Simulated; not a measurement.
# AlNH (quartet): B3LYP, r2SCAN0 over a scan of the distance N2–H3, 6-31G, part 2 of 2

Gaussian basis; 6-31G, all electrons in the functionals. The steps go on from the part before.

### Step 16. r2SCAN0, 1.121 Å

Contents of in.yaml:

```yaml
crystal:
  periodic: [false, false, false]
  atoms:
    - {symbol: Al, position_ang: [0.000000, -0.029844, 0.690813]}
    - {symbol: N, position_ang: [0.000000, 0.122917, -1.212036]}
    - {symbol: H, position_ang: [0.000000, -0.909208, -1.649482]}
basis:
  gaussian: {orbitals: 6-31G}
magnetization: {spin_polarized: true, initial_magnetization: 3}
hamiltonian: {xc: {name: r2SCAN0}}
```

The run is started by

```sh
$ dft run in.yaml --threads 1 --pin off --events-out ev --progress --plain --max-ram 2393MiB
```

Output, cut to the lines that bear on the results:

```text
Functional definition: r2SCAN0
  name "r2SCAN0"
  cite "Bursch, Neugebauer, Ehlert & Grimme, J. Chem. Phys. 156, 134105 (2022) doi:10.1063/5.0086040"
  cite "Furness, Kaplan, Ning, Perdew & Sun, J. Phys. Chem. Lett. 11, 8208 (2020) doi:10.1021/acs.jpclett.0c02405"
  cite "Furness, Kaplan, Ning, Perdew & Sun, J. Phys. Chem. Lett. 11, 9248 (2020) doi:10.1021/acs.jpclett.0c03077"
  parent r2scan
[...]
302 factors; integrals over basis functions are off by at most 2.6e-4 eV
[...]
mean field -8095.33033861 eV, -297.4979027319 hartree, gradient 3.8e-6 eV, S^2 3.762317; 2 other end points of the search recorded, 0 dependent functions left out
reference -8095.33034926 eV, -297.4979031233 hartree; 12, 9 occupied and 12, 15 virtual orbitals, 302 factors
Total energy: -8095.33034926 eV, -297.4979031233 hartree
```

Run time: 2.9 s. Hardware: 1 thread of Arm Neoverse V2, shared host.

From the report: ⟨S²⟩ of the determinant 3.762 (pure quartet: 3.75).

From 1.028 Å: +11.3 kJ/mol.

### Step 17. r2SCAN0, 1.256 Å

Contents of in.yaml:

```yaml
crystal:
  periodic: [false, false, false]
  atoms:
    - {symbol: Al, position_ang: [0.000000, -0.026861, 0.692078]}
    - {symbol: N, position_ang: [0.000000, 0.125900, -1.210771]}
    - {symbol: H, position_ang: [0.000000, -1.030521, -1.700899]}
basis:
  gaussian: {orbitals: 6-31G}
magnetization: {spin_polarized: true, initial_magnetization: 3}
hamiltonian: {xc: {name: r2SCAN0}}
```

Same command.

Output, cut to the lines that bear on the results:

```text
Functional definition: r2SCAN0
  name "r2SCAN0"
  cite "Bursch, Neugebauer, Ehlert & Grimme, J. Chem. Phys. 156, 134105 (2022) doi:10.1063/5.0086040"
  cite "Furness, Kaplan, Ning, Perdew & Sun, J. Phys. Chem. Lett. 11, 8208 (2020) doi:10.1021/acs.jpclett.0c02405"
  cite "Furness, Kaplan, Ning, Perdew & Sun, J. Phys. Chem. Lett. 11, 9248 (2020) doi:10.1021/acs.jpclett.0c03077"
  parent r2scan
[...]
302 factors; integrals over basis functions are off by at most 2.5e-4 eV
[...]
mean field -8094.84706859 eV, -297.4801428862 hartree, gradient 4.3e-6 eV, S^2 3.764893; 2 other end points of the search recorded, 0 dependent functions left out
reference -8094.84707923 eV, -297.4801432772 hartree; 12, 9 occupied and 12, 15 virtual orbitals, 302 factors
Total energy: -8094.84707923 eV, -297.4801432772 hartree
```

Wall time 2.5 s (1 thread of Arm Neoverse V2, shared host).

From the report: ⟨S²⟩ of the determinant 3.765 (pure quartet: 3.75).

From 1.028 Å: +57.9 kJ/mol.

### Step 18. r2SCAN0, 1.403 Å

Contents of in.yaml:

```yaml
crystal:
  periodic: [false, false, false]
  atoms:
    - {symbol: Al, position_ang: [0.000000, -0.023612, 0.693454]}
    - {symbol: N, position_ang: [0.000000, 0.129149, -1.209395]}
    - {symbol: H, position_ang: [0.000000, -1.162619, -1.756886]}
basis:
  gaussian: {orbitals: 6-31G}
magnetization: {spin_polarized: true, initial_magnetization: 3}
hamiltonian: {xc: {name: r2SCAN0}}
```

The command is unchanged.

Output, cut to the lines that bear on the results:

```text
Functional definition: r2SCAN0
  name "r2SCAN0"
  cite "Bursch, Neugebauer, Ehlert & Grimme, J. Chem. Phys. 156, 134105 (2022) doi:10.1063/5.0086040"
  cite "Furness, Kaplan, Ning, Perdew & Sun, J. Phys. Chem. Lett. 11, 8208 (2020) doi:10.1021/acs.jpclett.0c02405"
  cite "Furness, Kaplan, Ning, Perdew & Sun, J. Phys. Chem. Lett. 11, 9248 (2020) doi:10.1021/acs.jpclett.0c03077"
  parent r2scan
[...]
302 factors; integrals over basis functions are off by at most 2.6e-4 eV
[...]
mean field -8094.17329985 eV, -297.4553823417 hartree, gradient 8.5e-6 eV, S^2 3.767404; 5 other end points of the search recorded, 0 dependent functions left out
reference -8094.17331053 eV, -297.4553827343 hartree; 12, 9 occupied and 12, 15 virtual orbitals, 302 factors
Total energy: -8094.17331053 eV, -297.4553827343 hartree
```

Run time: 2.4 s. Hardware: 1 thread of Arm Neoverse V2, shared host.

From the report: ⟨S²⟩ of the determinant 3.767 (pure quartet: 3.75).

From 1.028 Å: +123.0 kJ/mol.

### Step 19. r2SCAN0, 1.663 Å

Contents of in.yaml:

```yaml
crystal:
  periodic: [false, false, false]
  atoms:
    - {symbol: Al, position_ang: [0.000000, -0.017867, 0.695889]}
    - {symbol: N, position_ang: [0.000000, 0.134894, -1.206960]}
    - {symbol: H, position_ang: [0.000000, -1.396260, -1.855910]}
basis:
  gaussian: {orbitals: 6-31G}
magnetization: {spin_polarized: true, initial_magnetization: 3}
hamiltonian: {xc: {name: r2SCAN0}}
```

The command is unchanged.

Output, cut to the lines that bear on the results:

```text
Functional definition: r2SCAN0
  name "r2SCAN0"
  cite "Bursch, Neugebauer, Ehlert & Grimme, J. Chem. Phys. 156, 134105 (2022) doi:10.1063/5.0086040"
  cite "Furness, Kaplan, Ning, Perdew & Sun, J. Phys. Chem. Lett. 11, 8208 (2020) doi:10.1021/acs.jpclett.0c02405"
  cite "Furness, Kaplan, Ning, Perdew & Sun, J. Phys. Chem. Lett. 11, 9248 (2020) doi:10.1021/acs.jpclett.0c03077"
  parent r2scan
[...]
302 factors; integrals over basis functions are off by at most 2.1e-4 eV
[...]
mean field -8093.44264321 eV, -297.4285312054 hartree, gradient 1.6e-5 eV, S^2 3.784173; 4 other end points of the search recorded, 0 dependent functions left out
reference -8093.44265402 eV, -297.4285316028 hartree; 12, 9 occupied and 12, 15 virtual orbitals, 302 factors
Total energy: -8093.44265402 eV, -297.4285316028 hartree
```

Wall time 2.3 s (1 thread of Arm Neoverse V2, shared host).

From the report: ⟨S²⟩ of the determinant 3.784 (pure quartet: 3.75).

From 1.028 Å: +193.5 kJ/mol.

### Step 20. r2SCAN0, 1.867 Å

Contents of in.yaml:

```yaml
crystal:
  periodic: [false, false, false]
  atoms:
    - {symbol: Al, position_ang: [0.000000, -0.013359, 0.697800]}
    - {symbol: N, position_ang: [0.000000, 0.139402, -1.205049]}
    - {symbol: H, position_ang: [0.000000, -1.579578, -1.933606]}
basis:
  gaussian: {orbitals: 6-31G}
magnetization: {spin_polarized: true, initial_magnetization: 3}
hamiltonian: {xc: {name: r2SCAN0}}
```

The command is unchanged.

Output, cut to the lines that bear on the results:

```text
Functional definition: r2SCAN0
  name "r2SCAN0"
  cite "Bursch, Neugebauer, Ehlert & Grimme, J. Chem. Phys. 156, 134105 (2022) doi:10.1063/5.0086040"
  cite "Furness, Kaplan, Ning, Perdew & Sun, J. Phys. Chem. Lett. 11, 8208 (2020) doi:10.1021/acs.jpclett.0c02405"
  cite "Furness, Kaplan, Ning, Perdew & Sun, J. Phys. Chem. Lett. 11, 9248 (2020) doi:10.1021/acs.jpclett.0c03077"
  parent r2scan
[...]
302 factors; integrals over basis functions are off by at most 2.0e-4 eV
[...]
mean field -8093.55078757 eV, -297.4325054373 hartree, gradient 3.7e-5 eV, S^2 3.812056; 3 other end points of the search recorded, 0 dependent functions left out
reference -8093.55079807 eV, -297.4325058233 hartree; 12, 9 occupied and 12, 15 virtual orbitals, 302 factors
Total energy: -8093.55079807 eV, -297.4325058233 hartree
```

Wall time 2.1 s (1 thread of Arm Neoverse V2, shared host).

From the report: ⟨S²⟩ of the determinant 3.812 (pure quartet: 3.75).

From 1.028 Å: +183.0 kJ/mol.

### Step 21. r2SCAN0, 2.249 Å

Contents of in.yaml:

```yaml
crystal:
  periodic: [false, false, false]
  atoms:
    - {symbol: Al, position_ang: [0.000000, -0.004917, 0.701378]}
    - {symbol: N, position_ang: [0.000000, 0.147844, -1.201471]}
    - {symbol: H, position_ang: [0.000000, -1.922851, -2.079096]}
basis:
  gaussian: {orbitals: 6-31G}
magnetization: {spin_polarized: true, initial_magnetization: 3}
hamiltonian: {xc: {name: r2SCAN0}}
```

Same command.

Output, cut to the lines that bear on the results:

```text
Functional definition: r2SCAN0
  name "r2SCAN0"
  cite "Bursch, Neugebauer, Ehlert & Grimme, J. Chem. Phys. 156, 134105 (2022) doi:10.1063/5.0086040"
  cite "Furness, Kaplan, Ning, Perdew & Sun, J. Phys. Chem. Lett. 11, 8208 (2020) doi:10.1021/acs.jpclett.0c02405"
  cite "Furness, Kaplan, Ning, Perdew & Sun, J. Phys. Chem. Lett. 11, 9248 (2020) doi:10.1021/acs.jpclett.0c03077"
  parent r2scan
[...]
302 factors; integrals over basis functions are off by at most 2.0e-4 eV
[...]
mean field -8093.59740535 eV, -297.4342186093 hartree, gradient 1.3e-5 eV, S^2 3.838382; 4 other end points of the search recorded, 0 dependent functions left out
reference -8093.59741551 eV, -297.4342189826 hartree; 12, 9 occupied and 12, 15 virtual orbitals, 302 factors
Total energy: -8093.59741551 eV, -297.4342189826 hartree
```

Run time: 2.7 s. Hardware: 1 thread of Arm Neoverse V2, shared host.

From the report: ⟨S²⟩ of the determinant 3.838 (pure quartet: 3.75).

From 1.028 Å: +178.5 kJ/mol.

### Step 22. r2SCAN0, 2.727 Å

Contents of in.yaml:

```yaml
crystal:
  periodic: [false, false, false]
  atoms:
    - {symbol: Al, position_ang: [0.000000, 0.005645, 0.705855]}
    - {symbol: N, position_ang: [0.000000, 0.158406, -1.196994]}
    - {symbol: H, position_ang: [0.000000, -2.352392, -2.261148]}
basis:
  gaussian: {orbitals: 6-31G}
magnetization: {spin_polarized: true, initial_magnetization: 3}
hamiltonian: {xc: {name: r2SCAN0}}
```

Same command.

Output, cut to the lines that bear on the results:

```text
Functional definition: r2SCAN0
  name "r2SCAN0"
  cite "Bursch, Neugebauer, Ehlert & Grimme, J. Chem. Phys. 156, 134105 (2022) doi:10.1063/5.0086040"
  cite "Furness, Kaplan, Ning, Perdew & Sun, J. Phys. Chem. Lett. 11, 8208 (2020) doi:10.1021/acs.jpclett.0c02405"
  cite "Furness, Kaplan, Ning, Perdew & Sun, J. Phys. Chem. Lett. 11, 9248 (2020) doi:10.1021/acs.jpclett.0c03077"
  parent r2scan
[...]
305 factors; integrals over basis functions are off by at most 1.8e-4 eV
[...]
mean field -8093.54230479 eV, -297.4321937011 hartree, gradient 9.1e-6 eV, S^2 3.849854; 4 other end points of the search recorded, 0 dependent functions left out
reference -8093.54231505 eV, -297.4321940782 hartree; 12, 9 occupied and 12, 15 virtual orbitals, 305 factors
Total energy: -8093.54231505 eV, -297.4321940782 hartree
```

Run time: 3.2 s. Hardware: 1 thread of Arm Neoverse V2, shared host.

From the report: ⟨S²⟩ of the determinant 3.850 (pure quartet: 3.75).

From 1.028 Å: +183.8 kJ/mol.

### Step 23. r2SCAN0, 3.574 Å

Contents of in.yaml:

```yaml
crystal:
  periodic: [false, false, false]
  atoms:
    - {symbol: Al, position_ang: [0.000000, 0.024362, 0.713787]}
    - {symbol: N, position_ang: [0.000000, 0.177123, -1.189062]}
    - {symbol: H, position_ang: [0.000000, -3.113523, -2.583739]}
basis:
  gaussian: {orbitals: 6-31G}
magnetization: {spin_polarized: true, initial_magnetization: 3}
hamiltonian: {xc: {name: r2SCAN0}}
```

Same command.

Output, cut to the lines that bear on the results:

```text
Functional definition: r2SCAN0
  name "r2SCAN0"
  cite "Bursch, Neugebauer, Ehlert & Grimme, J. Chem. Phys. 156, 134105 (2022) doi:10.1063/5.0086040"
  cite "Furness, Kaplan, Ning, Perdew & Sun, J. Phys. Chem. Lett. 11, 8208 (2020) doi:10.1021/acs.jpclett.0c02405"
  cite "Furness, Kaplan, Ning, Perdew & Sun, J. Phys. Chem. Lett. 11, 9248 (2020) doi:10.1021/acs.jpclett.0c03077"
  parent r2scan
[...]
304 factors; integrals over basis functions are off by at most 1.1e-4 eV
[...]
mean field -8093.48560757 eV, -297.4301101167 hartree, gradient 9.9e-6 eV, S^2 3.840648; 4 other end points of the search recorded, 0 dependent functions left out
reference -8093.48561814 eV, -297.4301105052 hartree; 12, 9 occupied and 12, 15 virtual orbitals, 304 factors
Total energy: -8093.48561814 eV, -297.4301105052 hartree
```

Run time: 8 s. Hardware: 1 thread of Arm Neoverse V2, shared host.

From the report: ⟨S²⟩ of the determinant 3.841 (pure quartet: 3.75).

From 1.028 Å: +189.3 kJ/mol.

### Step 24. Against the wave-function levels

The yardstick is full CI for this spin, exact in this basis with these frozen cores. It comes from earlier runs at the same points. Energies in kJ/mol, counted from 1.028 Å; blanks weren't run or aren't comparable.

```csv
level,0.804 Å,0.941 Å,1.028 Å,1.121 Å,1.256 Å,1.403 Å,1.663 Å,1.867 Å,2.249 Å,2.727 Å,3.574 Å
FCI,187.2,24.6,0.0,7.1,46.3,99.9,150.8,139.4,127.0,122.8,121.4
B3LYP,183.3,23.6,0.0,8.3,50.5,109.6,167.6,163.6,159.6,163.3,167.3
r2SCAN0,176.9,20.9,0.0,11.3,57.9,123.0,193.5,183.0,178.5,183.8,189.3
```

Largest miss and mean time a point (FCI took 2.6 min a point; shared hosts):

```csv
level,largest miss (kJ/mol),where,time a point
B3LYP,+45.9,3.574 Å,1.6 s
r2SCAN0,+67.9,3.574 Å,3.2 s
```

### Step 25. What came out

What follows sums up all 2 parts.

```
             quantity                   value
span of the FCI curve            187.2 kJ/mol
  largest miss, B3LYP  +45.9 kJ/mol (3.574 Å)
largest miss, r2SCAN0  +67.9 kJ/mol (3.574 Å)
```

In words: Of the functionals, B3LYP keep the smallest largest miss at the points compared (at most 45.9 kJ/mol) and r2SCAN0 strays most (67.9 kJ/mol, at 3.574 Å). Functionals and the yardstick converge differently with the basis, so part of each miss in 6-31G is the basis.
